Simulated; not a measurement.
For zinc-blende CuI, PBEsol (PAW) gives:

| Quantity | Value |
|---|---|
| lattice parameter a | 5.939 Å |
| bulk modulus B0 | 49.4 GPa |
| cohesive energy | 2.94 eV/atom |
| band gap at the measured cell | 1.03 eV |

Question: What does Hartree–Fock (PAW) give for the same quantities?

Answer: 
- lattice constant a: 6.638 Å (grows by 12 %)
- bulk modulus: 16.7 GPa (falls by 66 %)
- cohesive energy: 1.68 eV/atom (decreases by 1.26 eV/atom)
- band gap at the measured cell: 9.87 eV (rises by 8.84 eV)

For comparison: lattice constant a 6.053 ± 0.003 Å (measured, temperature not stated, not corrected to a static lattice, our sources range from 6.044 to 6.054; as tabulated in arXiv:2305.18931); bulk modulus 36.6 GPa (measured, temperature not stated, no zero-point or thermal correction; as tabulated in Gopakumar et al. (2017), arXiv:1612.07068); band gap 3.12 eV (measured, temperature not stated, no zero-point or thermal correction, our sources range from 2.95 to 3.12; as tabulated in Abedi et al. (2022), arXiv:2211.14644).

Changes are worked out from the printed values.

Unless a cell is named, each level is at its own relaxed cell (PBEsol 26.19, Hartree–Fock 36.56 Å³/atom).

Levels without +SOC leave out spin–orbit coupling, which shifts energies and cells of such heavy elements.

Spin–orbit coupling is included only where a level's name says +SOC; with heavier elements it mostly lowers gaps and can invert bands. Density-functional gaps are differences of (generalised) Kohn–Sham levels.

Caveats: the Hartree–Fock cell is far larger in volume than the measured one of the same zinc-blende phase: the level leaves out electron correlation and so underbinds. The program's density-functional and Hartree–Fock values are scalar-relativistic unless marked +SOC, with PAW data made under PBE.
